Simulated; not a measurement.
# CH₅NO₂: a few dozen steps of dynamics

Aim: follow CH₅NO₂ for 20 steps with a Langevin thermostat (500 K) and see how far bonds stretch and how energy moves between motion and potential.

Computed with an electronic-structure code, Gaussian basis. Level: PBE/6-31G*.

## Step 1: The geometry

An earlier PBE0-D4 in a triple-zeta def2 set relaxation fixed the geometry.

SMILES `NC(O)O`, 9 atoms, charge 0, spin multiplicity 1.

Atoms are counted from 1 here; the program's logs count them from 0.

Bond lengths: N1–C2 1.431 Å, N1–H5 1.011 Å, N1–H6 1.011 Å, C2–O3 1.398 Å, C2–O4 1.390 Å, C2–H7 1.101 Å, O3–H8 0.961 Å, O4–H9 0.966 Å. Angles: C2–N1–H5 110.6°, C2–N1–H6 110.7°, H5–N1–H6 109.4°, N1–C2–O3 105.1°, N1–C2–O4 110.0°, N1–C2–H7 114.9°, O3–C2–O4 112.8°, O3–C2–H7 110.0°, O4–C2–H7 104.3°, C2–O3–H8 107.2°, C2–O4–H9 105.7°.

Coordinates:

```tsv
atom	x (Å)	y (Å)	z (Å)
N1	-0.3904	0.9977	-0.4615
C2	0.2910	-0.1419	0.0732
O3	-0.1770	-1.2285	-0.6724
O4	0.0196	-0.2637	1.4313
H5	-0.3872	0.9725	-1.4725
H6	0.0442	1.8541	-0.1462
H7	1.3899	-0.0933	0.0191
H8	0.2305	-2.0194	-0.3092
H9	-0.9320	-0.1239	1.5212
```

## Step 2: Dynamics

File in.yaml:

```yaml
crystal:
  periodic: [false, false, false]
  atoms:
    - {symbol: N, position_ang: [-0.390370, 0.997679, -0.461514]}
    - {symbol: C, position_ang: [0.291012, -0.141897, 0.073161]}
    - {symbol: O, position_ang: [-0.177004, -1.228450, -0.672434]}
    - {symbol: O, position_ang: [0.019562, -0.263663, 1.431256]}
    - {symbol: H, position_ang: [-0.387225, 0.972503, -1.472461]}
    - {symbol: H, position_ang: [0.044207, 1.854115, -0.146162]}
    - {symbol: H, position_ang: [1.389918, -0.093287, 0.019138]}
    - {symbol: H, position_ang: [0.230542, -2.019401, -0.309235]}
    - {symbol: H, position_ang: [-0.932043, -0.123897, 1.521151]}
basis:
  gaussian: {orbitals: "6-31G*"}
hamiltonian: {xc: {name: PBE}}
md: {timestep: 1 fs, n_steps: 20, ensemble: nvt_langevin, temperature: 500, initial_velocities: maxwell_boltzmann, friction: 0.01, seed: 138}
```

Command:

```bash
$ dft run in.yaml --threads 2 --pin off --events-out ev --progress --plain --max-ram 4352MiB
```

Standard output, cut to the lines that bear on the results:

```text
Functional definition: PBE
  name "PBE"
  cite "Perdew, Burke & Ernzerhof, Phys. Rev. Lett. 77, 3865 (1996) doi:10.1103/PhysRevLett.77.3865"
  parent pbe
[...]
845 factors; their error is unknown
[...]
mean field -6694.46998891 eV, -246.0172344176 hartree, gradient 6.7e-5 eV, S^2 0.000000; 0 other end points of the search recorded, 0 dependent functions left out
[...]
reference -6694.47000935 eV, -246.0172351688 hartree; 17, 17 occupied and 53, 53 virtual orbitals, 845 factors
md step     0: t =     0.00 fs  T =   444.4 K  F+E_penalty+E_count = -6694.46998891 eV  E_kin = 0.517040 eV  (26 SCF iters)
[...]
md step     5: t =     5.00 fs  T =   346.0 K  F+E_penalty+E_count = -6694.23645604 eV  E_kin = 0.402474 eV  (31 SCF iters)
[...]
md step    10: t =    10.00 fs  T =   389.8 K  F+E_penalty+E_count = -6694.23447392 eV  E_kin = 0.453475 eV  (30 SCF iters)
[...]
md step    15: t =    15.00 fs  T =   472.7 K  F+E_penalty+E_count = -6694.19745486 eV  E_kin = 0.549937 eV  (30 SCF iters)
[...]
md step    19: t =    19.00 fs  T =   485.0 K  F+E_penalty+E_count = -6694.22945370 eV  E_kin = 0.564233 eV  (29 SCF iters)
[...]
md step    20: t =    20.00 fs  T =   409.3 K  F+E_penalty+E_count = -6694.09965807 eV  E_kin = 0.476183 eV  (27 SCF iters)
Total energy: -6694.09967777 eV, -246.0036257343 hartree
Atom 0 at    -0.464327     1.017273    -0.415402 Å, force     0.701322     1.548351    -0.660690 eV/Å
Atom 1 at     0.332223    -0.100318     0.024393 Å, force    -0.415861    -1.201112    -0.128579 eV/Å
Atom 2 at    -0.217938    -1.221896    -0.616029 Å, force    -0.030578    -1.835959    -0.906142 eV/Å
Atom 3 at     0.133604    -0.254256     1.375576 Å, force     3.530491     0.328416     1.409839 eV/Å
Atom 4 at    -0.237980     1.334101    -1.387987 Å, force    -0.204113    -0.589993     0.568083 eV/Å
Atom 5 at    -0.249802     1.857586     0.171553 Å, force    -0.018409    -0.798729    -0.243084 eV/Å
Atom 6 at     1.418028    -0.221937    -0.120455 Å, force     0.509764     1.116489    -0.066305 eV/Å
Atom 7 at     0.312228    -2.031718    -0.305154 Å, force    -0.702450     1.370953    -0.399529 eV/Å
Atom 8 at    -0.782320    -0.215607     1.478813 Å, force    -3.370165     0.061583     0.426408 eV/Å
Dipole moment:     0.229320     0.172353    -0.049123 e Å
```

Run time: 19 s. Hardware: 2 threads of Arm Neoverse V2, shared host.

## Step 3: Frames and traces

Step by step, with energies from the first frame:

```tsv
time (fs)	T (K)	potential (meV)	O4–H9 (Å)
0.0	444	0.0	0.966
1.0	383	80.4	0.930
2.0	300	199.5	0.926
3.0	283	222.5	0.954
4.0	296	218.1	0.998
5.0	346	233.5	1.037
6.0	304	302.5	1.058
7.0	242	429.6	1.057
8.0	254	431.2	1.032
9.0	361	264.7	0.990
10.0	390	235.5	0.944
11.0	299	371.0	0.920
12.0	287	409.8	0.930
13.0	395	315.0	0.973
14.0	461	243.8	1.026
15.0	473	272.5	1.067
16.0	361	409.6	1.083
17.0	295	507.8	1.067
18.0	358	387.4	1.024
19.0	485	240.5	0.969
20.0	409	370.3	0.923
```

Positions (Å) and forces (eV/Å) at 20.0 fs:

```xyz
9

N    -0.464    1.017   -0.415    0.701    1.548   -0.661
C     0.332   -0.100    0.024   -0.416   -1.201   -0.129
O    -0.218   -1.222   -0.616   -0.031   -1.836   -0.906
O     0.134   -0.254    1.376    3.530    0.328    1.410
H    -0.238    1.334   -1.388   -0.204   -0.590    0.568
H    -0.250    1.858    0.172   -0.018   -0.799   -0.243
H     1.418   -0.222   -0.120    0.510    1.116   -0.066
H     0.312   -2.032   -0.305   -0.702    1.371   -0.400
H    -0.782   -0.216    1.479   -3.370    0.062    0.426
```

## Step 4: What came out

| quantity | value |
| --- | --- |
| length | 20 steps of 1.0 fs |
| temperature, first and last frame | 444, 409 K |
| temperature, second half | mean 383 K, from 287 to 485 K |
| swing of the potential | 508 meV |
| range of O4–H9 | 0.920 to 1.083 Å |

In words: The first value differs from the one set because the log counts other degrees of freedom than the draw of velocities did. O4–H9 swings most, by 0.16 Å; no bond breaks. A run of 20 fs gives no averages.
